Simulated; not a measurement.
# Si₂H₄+ (quartet): correlated methods under varied settings

Aim: run Si₂H₄+ (quartet) at one geometry under a spread of methods and options, and see what each costs and gives.

The runs use an electronic-structure code, Gaussian basis; the settings change from run to run.

26 further runs of the same task are left out: 10 that didn't finish, 16 set aside as unsound or not needed.

### Step 1. The system

The geometry is a PBE0/def2-TZVP stationary point (not a proven minimum) of the parent state, kept for this charge and spin.

6 atoms, charge 1, spin multiplicity 4.

Atoms are counted from 1 here; the program's logs count them from 0.

Bond lengths: Si1–Si2 2.317 Å, Si1–H3 1.489 Å, Si1–H4 1.485 Å, Si1–H5 1.489 Å, Si2–H6 1.492 Å. Angles: Si2–Si1–H3 111.5°, Si2–Si1–H4 106.9°, Si2–Si1–H5 111.5°, H3–Si1–H4 109.1°, H3–Si1–H5 108.6°, H4–Si1–H5 109.1°, Si1–Si2–H6 122.5°.

### Step 2. HF/STO-3G

in.yaml

```yaml
crystal:
  periodic: [false, false, false]
  atoms:
    - {symbol: Si, position_ang: [0.000000, -0.042283, 1.106932]}
    - {symbol: Si, position_ang: [0.000000, 0.087730, -1.206301]}
    - {symbol: H, position_ang: [1.209065, -0.747364, 1.613865]}
    - {symbol: H, position_ang: [0.000001, 1.352573, 1.617487]}
    - {symbol: H, position_ang: [-1.209066, -0.747363, 1.613865]}
    - {symbol: H, position_ang: [-0.000001, -1.124200, -2.076363]}
basis:
  gaussian: {orbitals: STO-3G}
total_charge: 1
magnetization: {spin_polarized: false, initial_magnetization: 3}
hamiltonian: {xc: hf}
output: {orbitals: {seedname: orbitals}}
```

On the command line:

```console
$ dft run in.yaml --threads 1 --pin off --events-out ev --progress --plain --max-ram 2393MiB
```

Output:

```text
Functional definition: HF
  name "HF"
  cite "Fock, Z. Phys. 61, 126 (1930) doi:10.1007/BF01340294"
  parent pbe
  exchange = exact_x
  correlation = 0
238 factors; integrals over basis functions are off by at most 3.7e-5 eV
mean field evaluation 1: about -15595.2728 eV, gradient 7.7e0 eV
mean field evaluation 2: about -15595.2860 eV, gradient 7.6e0 eV
mean field evaluation 4: about -15595.9815 eV, gradient 7.5e-1 eV
mean field evaluation 8: about -15596.0091 eV, gradient 1.3e-3 eV
mean field -15596.00871148 eV, -573.1427487925 hartree, gradient 1.0e-5 eV, S^2 3.750000; 0 other end points of the search recorded, 0 dependent functions left out
reference -15596.00871148 eV, -573.1427487925 hartree; 17, 14 occupied and 5, 8 virtual orbitals, 238 factors
Total energy: -15596.00871148 eV, -573.1427487925 hartree
```

It took 0.12 s on 1 thread of Arm Neoverse V1, shared host.

### Step 3. NEVPT4(SD)(11,7)/STO-3G

in.yaml: that of step 2 with these lines changed.

```diff
@@ -13,3 +13,3 @@
 magnetization: {spin_polarized: false, initial_magnetization: 3}
-hamiltonian: {xc: hf}
-output: {orbitals: {seedname: orbitals}}
+correlation: {method: fic_nevpt4_sd, electrons: outside_noble_gas, active_space: {window: {electrons: 11, orbitals: 7}}}
+accuracy: high
```

Launched as before.

Output:

```text
Functional definition: HF
  name "HF"
  cite "Fock, Z. Phys. 61, 126 (1930) doi:10.1007/BF01340294"
  parent pbe
  exchange = exact_x
  correlation = 0
386 factors; integrals over basis functions are off by at most 7.6e-9 eV
mean field evaluation 1: about -15595.2807 eV, gradient 7.7e0 eV
mean field evaluation 2: about -15595.2870 eV, gradient 7.6e0 eV
mean field evaluation 4: about -15595.9818 eV, gradient 7.5e-1 eV
mean field evaluation 8: about -15596.0095 eV, gradient 1.3e-3 eV
mean field -15596.00885193 eV, -573.1427539538 hartree, gradient 3.1e-8 eV, S^2 3.750000; 0 other end points of the search recorded, 0 dependent functions left out
reference -15596.00885193 eV, -573.1427539538 hartree; 17, 14 occupied and 5, 8 virtual orbitals, 386 factors
state -15596.01144877 eV, -573.1428493860 hartree
state -15596.01144877 eV, -573.1428493860 hartree; corrected -15598.25739762 eV, -573.2253864840 hartree
Total energy: -15598.25739762 eV, -573.2253864840 hartree
```

Run time: 0.66 s. Hardware: 1 thread of Arm Neoverse V1, shared host.

From the report: 20 determinants; active occupations 2.00, 2.00, 2.00, 2.00, 1.00, 1.00, 1.00.

### Step 4. CISD/cc-pVDZ

in.yaml: that of step 3 with these lines changed.

```diff
@@ -10,6 +10,6 @@
 basis:
-  gaussian: {orbitals: STO-3G}
+  gaussian: {orbitals: cc-pVDZ}
 total_charge: 1
 magnetization: {spin_polarized: false, initial_magnetization: 3}
-correlation: {method: fic_nevpt4_sd, electrons: outside_noble_gas, active_space: {window: {electrons: 11, orbitals: 7}}}
+correlation: {active_space: {ras: {orbitals: [4, 3, 39], electrons: 11, max_holes: 2, max_particles: 2}, fixed_orbitals: true}}
 accuracy: high
```

The command is unchanged.

Output:

```text
Functional definition: HF
  name "HF"
  cite "Fock, Z. Phys. 61, 126 (1930) doi:10.1007/BF01340294"
  parent pbe
  exchange = exact_x
  correlation = 0
1271 factors; integrals over basis functions are off by at most 3.6e-9 eV
mean field evaluation 1: about -15773.7269 eV, gradient 1.1e1 eV
mean field evaluation 2: about -15773.7446 eV, gradient 1.1e1 eV
mean field evaluation 4: about -15775.3316 eV, gradient 1.7e0 eV
mean field evaluation 8: about -15775.4209 eV, gradient 2.6e-1 eV
mean field evaluation 16: about -15775.4237 eV, gradient 5.4e-8 eV
mean field evaluation 32: about -15773.6990 eV, gradient 9.4e-1 eV
mean field -15775.42370278 eV, -579.7361281109 hartree, gradient 5.4e-8 eV, S^2 3.750000; 3 other end points of the search recorded, 0 dependent functions left out
reference -15775.42370278 eV, -579.7361281109 hartree; 17, 14 occupied and 39, 42 virtual orbitals, 1271 factors
state -15780.38470516 eV, -579.9184415856 hartree
Total energy: -15780.38470516 eV, -579.9184415856 hartree
```

Run time: 13 s. Hardware: 1 thread of Arm Neoverse V1, shared host.

From the report: 163,011 determinants.

### Step 5. BCCD on ROHF/cc-pVDZ

in.yaml: that of step 4 with these lines changed.

```diff
@@ -13,3 +13,3 @@
 magnetization: {spin_polarized: false, initial_magnetization: 3}
-correlation: {active_space: {ras: {orbitals: [4, 3, 39], electrons: 11, max_holes: 2, max_particles: 2}, fixed_orbitals: true}}
-accuracy: high
+correlation: {method: bccd, electrons: outside_noble_gas}
+output: {forces: true}
```

The command is unchanged.

Output, shortened:

```text
Functional definition: HF
  name "HF"
  cite "Fock, Z. Phys. 61, 126 (1930) doi:10.1007/BF01340294"
  parent pbe
[...]
539 factors; integrals over basis functions are off by at most 1.1e-3 eV
[...]
mean field -15775.42363229 eV, -579.7361255203 hartree, gradient 1.9e-6 eV, S^2 3.750000; 3 other end points of the search recorded, 0 dependent functions left out
determinant -15775.42363229 eV, -579.7361255203 hartree, with singles and doubles -15780.79151975 eV, -579.9333917462 hartree
determinant -15773.69101174 eV, -579.6724528898 hartree, with singles and doubles -15779.33974646 eV, -579.8800400616 hartree
10 core orbitals not correlated: weight in the atoms' cores, before any rotation towards them, 1.000 or more for the frozen orbitals, at most 0.000 for the correlated occupied ones
reference -15775.42363229 eV, -579.7361255203 hartree; 7, 4 occupied and 39, 42 virtual orbitals, 539 factors
second order -4.10289005 eV of doubles, -0.04609221 eV of singles
cycle   1  -5.37037704 eV  change   -2.5e-3 eV  update   1.4e-2
[...]
cycle  14  -5.36365448 eV  change   -5.0e-7 eV  update   7.8e-7
[...]
Total energy: -15780.78728676 eV, -579.9332361867 hartree
Atom 0 at     0.000000    -0.042283     1.106932 Å, force    -0.000001    -1.353416     3.987035 eV/Å
Atom 1 at     0.000000     0.087730    -1.206301 Å, force     0.000001     2.064961    -2.154010 eV/Å
Atom 2 at     1.209065    -0.747364     1.613865 Å, force     0.166797    -0.062204    -0.495369 eV/Å
Atom 3 at     0.000001     1.352573     1.617487 Å, force     0.000000     0.577915    -0.874452 eV/Å
Atom 4 at    -1.209066    -0.747363     1.613865 Å, force    -0.166797    -0.062203    -0.495369 eV/Å
Atom 5 at    -0.000001    -1.124200    -2.076363 Å, force    -0.000001    -1.165053     0.032165 eV/Å
Dipole moment:    -0.000000    -0.088239    -0.248511 e Å
```

Run time: 8 s. Hardware: 1 thread of Arm Neoverse V1, shared host.

From the report: correlation -5.3637 eV; largest double amplitude 0.06.

### Step 6. BCCD(T) on ROHF/cc-pVDZ

in.yaml: that of step 5 with these lines changed.

```diff
@@ -13,3 +13,3 @@
 magnetization: {spin_polarized: false, initial_magnetization: 3}
-correlation: {method: bccd, electrons: outside_noble_gas}
+correlation: {method: bccd_t, electrons: valence}
 output: {forces: true}
```

Same command.

Output, shortened:

```text
Functional definition: HF
  name "HF"
  cite "Fock, Z. Phys. 61, 126 (1930) doi:10.1007/BF01340294"
  parent pbe
[...]
539 factors; integrals over basis functions are off by at most 1.1e-3 eV
[...]
mean field -15775.42363229 eV, -579.7361255203 hartree, gradient 1.9e-6 eV, S^2 3.750000; 3 other end points of the search recorded, 0 dependent functions left out
determinant -15775.42363229 eV, -579.7361255203 hartree, with singles and doubles -15780.79151975 eV, -579.9333917462 hartree
determinant -15773.69101174 eV, -579.6724528898 hartree, with singles and doubles -15779.33974646 eV, -579.8800400616 hartree
10 core orbitals not correlated: weight in the atoms' cores, before any rotation towards them, 1.000 or more for the frozen orbitals, at most 0.000 for the correlated occupied ones
reference -15775.42363229 eV, -579.7361255203 hartree; 7, 4 occupied and 39, 42 virtual orbitals, 539 factors
second order -4.10289005 eV of doubles, -0.04609221 eV of singles
cycle   1  -5.37037704 eV  change   -2.5e-3 eV  update   1.4e-2
[...]
cycle  14  -5.36365448 eV  change   -5.0e-7 eV  update   7.8e-7
perturbative correction -0.15168637 eV, -0.0055743713 hartree
[...]
Total energy: -15780.93897313 eV, -579.9388105580 hartree
Atom 0 at     0.000000    -0.042283     1.106932 Å, force    -0.000001    -1.370399     3.830598 eV/Å
Atom 1 at     0.000000     0.087730    -1.206301 Å, force     0.000001     2.094169    -2.051577 eV/Å
Atom 2 at     1.209065    -0.747364     1.613865 Å, force     0.188341    -0.074371    -0.467092 eV/Å
Atom 3 at     0.000001     1.352573     1.617487 Å, force     0.000000     0.623082    -0.845304 eV/Å
Atom 4 at    -1.209066    -0.747363     1.613865 Å, force    -0.188341    -0.074371    -0.467092 eV/Å
Atom 5 at    -0.000001    -1.124200    -2.076363 Å, force    -0.000001    -1.198111     0.000468 eV/Å
Dipole moment:    -0.000000    -0.088367    -0.243973 e Å
```

Run time: 9.5 s. Hardware: 1 thread of Arm Neoverse V1, shared host; peak memory 0.26 GiB.

From the report: correlation -5.5153 eV; largest double amplitude 0.06.

### Step 7. All runs side by side

Where basis and cores are those of an earlier UCCSDT(Q)/cc-pVDZ run (-15780.9844 eV), and the state is the same kind, the miss against it is given.

| level | correlated | functions | energy (eV) | from UCCSDT(Q) (meV) | time |
| --- | --- | --- | --- | --- | --- |
| HF/STO-3G |  | 22 | -15596.0087 |  | 0.12 s |
| NEVPT4(SD)(11,7)/STO-3G | outside noble gas | 22 | -15598.2574 |  | 0.66 s |
| CISD/cc-pVDZ | outside noble gas | 56 | -15780.3847 | 599.7 | 13 s |
| BCCD on ROHF/cc-pVDZ | outside noble gas | 56 | -15780.7873 | 197.1 | 8 s |
| BCCD(T) on ROHF/cc-pVDZ | valence | 56 | -15780.9390 | 45.4 | 9.5 s |

### Step 8. Outcome

| quantity | value |
| --- | --- |
| runs | 5 |
| quickest | HF/STO-3G, 0.12 s |
| slowest | CISD/cc-pVDZ, 13 s |

Total energies in different bases, with other cores or another treatment of relativity can't be set against each other. CISD/cc-pVDZ took 104 times as long as HF/STO-3G; the jobs differ in more than the method. Among the correlated runs with a miss given, it spans +45 to +600 meV.
